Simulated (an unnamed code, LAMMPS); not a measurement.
## Corundum (α-Al2O3): properties by level of theory

Reference values: lattice constant a 4.759 Å (measured, temperature not stated, no zero-point or thermal correction; as tabulated in Lallet et al. (2009), arXiv:0801.3594); lattice parameter c 12.991 Å (measured, temperature not stated, no zero-point or thermal correction; as tabulated in Lallet et al. (2009), arXiv:0801.3594).

```csv
level (code),equilibrium lattice constant a (Å),c axis length (Å)
"ionic model binks1994 (shell model, LAMMPS)",4.813,12.727
PBEsol (unnamed code),?,?
r²SCAN+rVV10 (unnamed code),4.752,12.971
PBE0 (unnamed code),4.753,12.978
```

**Question.** Some entries are withheld; supply them.

**Answer.** 
- PBEsol (unnamed code), equilibrium lattice constant a (Å): 4.774
- PBEsol (unnamed code), c axis length (Å): 13.014

Differences from the reference values (errors of the level alone only where the reference is corrected to a static lattice):

```
level                  lattice constant a (%)  lattice parameter c (%)
---------------------  ----------------------  -----------------------
ionic model binks1994                   +1.13                    -2.03
PBEsol                                  +0.32                    +0.18
r²SCAN+rVV10                            -0.15                    -0.15
PBE0                                    -0.13                    -0.10
```

Nearest: lattice constant a, not ranked (reference at room or unstated temperature); lattice parameter c, not ranked (reference at room or unstated temperature).

Empirical potentials (ionic model binks1994) are fitted to chosen data: where that held the value shown, agreement is built in, and what lay outside the fit can be far off.

The unnamed code's density-functional and Hartree–Fock values are scalar-relativistic unless marked +SOC, with PAW data made under PBE.

Differences are worked out from the printed values.

Static lattice: no zero-point or thermal effects.
